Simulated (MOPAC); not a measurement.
Job for MOPAC: AM1 on C2H4 (SMILES C=C).

```
AM1 1SCF PRECISE CHARGE=0 THREADS=1
C2H4

C     -0.71717062 1    -0.18805944 1    -0.11772165 1
C      0.60375130 1    -0.08714728 1    -0.16158832 1
H     -1.35697086 1     0.68496608 1    -0.16386094 1
H     -1.21262086 1    -1.14800056 1    -0.03566347 1
H      1.24347342 1    -0.96032934 1    -0.11735052 1
H      1.09921932 1     0.87263348 1    -0.24540034 1
```

It printed:

```
*******************************************************************************
 **                                                                           **
 **                              MOPAC v23.2.5                                **
 **                                                                           **
 *******************************************************************************
 ** MOPAC's Digital Object Identifier: https://doi.org/10.5281/zenodo.6511958 **
 **                                                                           **
 ** Please cite the open-source release paper for use of this MOPAC version:  **
 ** J. E. Moussa and J. J. P. Stewart (2026)                                  **
 ** MOPAC: An open-source semiempirical molecular orbital program             **
 ** J. Open Source Softw., 11(119), 8025, https://doi.org/10.21105/joss.08025 **
 *******************************************************************************

                              AM1 CALCULATION RESULTS

 *******************************************************************************
 *  AM1        - The AM1 Hamiltonian to be used
 *
 *
 *
 *                 CHARGE ON SYSTEM = 0
 *
 *
 *
 *  PRECISE    - TIGHTER CRITERIA TO BE USED
 *  1SCF       - DO 1 SCF AND THEN STOP
 *  THREADS=1  - MULTI-THREADING NOT USED
 *  T=         - A TIME OF 172800.0 SECONDS REQUESTED
 *  DUMP=N     - RESTART FILE WRITTEN EVERY 7200.0 SECONDS REQUESTED
 *******************************************************************************
AM1 1SCF PRECISE CHARGE=0 THREADS=1
 C2H4

   ATOM   CHEMICAL          X               Y               Z
  NUMBER   SYMBOL      (ANGSTROMS)     (ANGSTROMS)     (ANGSTROMS)

     1       C         -0.71717062  *  -0.18805944  *  -0.11772165  *
     2       C          0.60375130  *  -0.08714728  *  -0.16158832  *
     3       H         -1.35697086  *   0.68496608  *  -0.16386094  *
     4       H         -1.21262086  *  -1.14800056  *  -0.03566347  *
     5       H          1.24347342  *  -0.96032934  *  -0.11735052  *
     6       H          1.09921932  *   0.87263348  *  -0.24540034  *



          CARTESIAN COORDINATES

    NO.       ATOM           X           Y           Z

     1         C         -0.7172     -0.1881     -0.1177
     2         C          0.6038     -0.0871     -0.1616
     3         H         -1.3570      0.6850     -0.1639
     4         H         -1.2126     -1.1480     -0.0357
     5         H          1.2435     -0.9603     -0.1174
     6         H          1.0992      0.8726     -0.2454

  H: (AM1): M.J.S. DEWAR ET AL, J. AM. CHEM. SOC. 107 3902-3909 (1985)
  C: (AM1): M.J.S. DEWAR ET AL, J. AM. CHEM. SOC. 107 3902-3909 (1985)

           Empirical Formula: C2 H4  =     6 atoms



      MOLECULAR POINT GROUP   :   D2h


      RHF CALCULATION, NO. OF DOUBLY OCCUPIED LEVELS = 6


 -------------------------------------------------------------------------------
 AM1 1SCF PRECISE CHARGE=0 THREADS=1
 C2H4



     1SCF WAS SPECIFIED, SO BFGS WAS NOT USED
     SCF FIELD WAS ACHIEVED


                              AM1 CALCULATION
                                                       MOPAC v23.2.5 Linux




          FINAL HEAT OF FORMATION =         16.93956 KCAL/MOL =      70.87511 KJ/MOL


          COSMO AREA              =         71.30 SQUARE ANGSTROMS
          COSMO VOLUME            =         53.05 CUBIC ANGSTROMS

          IONIZATION POTENTIAL    =         10.575390 EV
          HOMO LUMO ENERGIES (EV) =        -10.575  1.416
          NO. OF FILLED LEVELS    =          6
          MOLECULAR WEIGHT        =         28.0536         POINT GROUP:  D2h

          MOLECULAR DIMENSIONS (Angstroms)

            Atom       Atom       Distance
            H     6    H     4     3.07759
            H     5    H     3     2.95204
            C     2    H     5     0.00097


          SCF CALCULATIONS        =          1





   ATOM   CHEMICAL          X               Y               Z
  NUMBER   SYMBOL      (ANGSTROMS)     (ANGSTROMS)     (ANGSTROMS)

     1       C         -0.71717062  *  -0.18805944  *  -0.11772165  *
     2       C          0.60375130  *  -0.08714728  *  -0.16158832  *
     3       H         -1.35697086  *   0.68496608  *  -0.16386094  *
     4       H         -1.21262086  *  -1.14800056  *  -0.03566347  *
     5       H          1.24347342  *  -0.96032934  *  -0.11735052  *
     6       H          1.09921932  *   0.87263348  *  -0.24540034  *

                             CARTESIAN COORDINATES

   1    C       -0.717170620    -0.188059440    -0.117721650
   2    C        0.603751300    -0.087147280    -0.161588320
   3    H       -1.356970860     0.684966080    -0.163860940
   4    H       -1.212620860    -1.148000560    -0.035663470
   5    H        1.243473420    -0.960329340    -0.117350520
   6    H        1.099219320     0.872633480    -0.245400340


           Empirical Formula: C2 H4  =     6 atoms



      MOLECULAR POINT GROUP   :   D2h


                  EIGENVALUES
 -33.37384 -21.98021 -15.97567 -14.26773 -11.95555 -10.57539   1.41585   4.12799
   4.48483   5.13385   5.63572   5.75228


              NET ATOMIC CHARGES AND DIPOLE CONTRIBUTIONS

  ATOM NO.   TYPE          CHARGE      No. of ELECS.   s-Pop       p-Pop
    1          C          -0.217283        4.2173     1.24093     2.97635
    2          C          -0.217286        4.2173     1.24093     2.97636
    3          H           0.108647        0.8914     0.89135
    4          H           0.108640        0.8914     0.89136
    5          H           0.108641        0.8914     0.89136
    6          H           0.108642        0.8914     0.89136
 DIPOLE           X         Y         Z       TOTAL
 POINT-CHG.    -0.000    -0.000    -0.002     0.002
 HYBRID        -0.000    -0.000    -0.001     0.001
 SUM           -0.000    -0.000    -0.003     0.003


          ATOMIC ORBITAL ELECTRON POPULATIONS

     Atom    s        px        py        pz
    1  C   1.24093   0.95968   1.01663   1.00005
    2  C   1.24093   0.95970   1.01663   1.00003
    3  H   0.89135
    4  H   0.89136
    5  H   0.89136
    6  H   0.89136

 **********************
 *                    *
 * JOB ENDED NORMALLY *
 *                    *
 **********************




 == MOPAC DONE ==
```

The run finished.

Cost: around 0.020 core-seconds (rough).
